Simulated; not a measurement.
Reaction: C2H7N (ethanamine, SMILES NCC) → C2H5 (SMILES [CH2]C, doublet) + NH2 (SMILES [NH2], doublet) (the C-N bond breaks)
Each species at its own B3LYP-D3(BJ)/def2-TZVP minimum, one conformer.

Wanted: bond dissociation energy (enthalpy at 298 K, B3LYP-D3(BJ) rigid-rotor harmonic-oscillator terms), in kJ/mol. Open shells are spin-unrestricted; no spin-orbit coupling. CBS(X,Y): correlation extrapolated as X^-3, Hartree-Fock from the larger set. A bracket is a step between two methods taken in the basis named. The functionals are non-relativistic, so their misses hold any scalar relativity. Double hybrids freeze cores in their MP2 part. '+ core + X2C': CCSD(T) terms for core correlation (cc-pwCVTZ) and scalar relativity (cc-pVTZ-DK).

From measured enthalpies of formation at 298 K: 85.3 kcal/mol (G2/97 table in ASE (Curtiss et al.)). The calculations leave out spin-orbit terms.

Question: What does PBE/def2-TZVPD give here, and how do the other levels compare?

Answer: PBE gives 349.9 kJ/mol, 7.0 kJ/mol below it. Errors of the others: r2SCAN/def2-TZVPD -36.3; PBE0/def2-TZVPD -15.1; wB97M-V/def2-TZVPD 0.4; B2PLYP/def2-TZVPD -17.1; CCSD(T)/CBS(cc-pVTZ,cc-pVQZ) + core + X2C 1.1; CCSD(T)/CBS(cc-pVTZ,cc-pVQZ) + [CCSDT(Q) - CCSD(T)]/cc-pVDZ + core + X2C 1.0 kJ/mol. Nearer than PBE: wB97M-V/def2-TZVPD, CCSD(T)/CBS(cc-pVTZ,cc-pVQZ) + core + X2C, CCSD(T)/CBS(cc-pVTZ,cc-pVQZ) + [CCSDT(Q) - CCSD(T)]/cc-pVDZ + core + X2C.
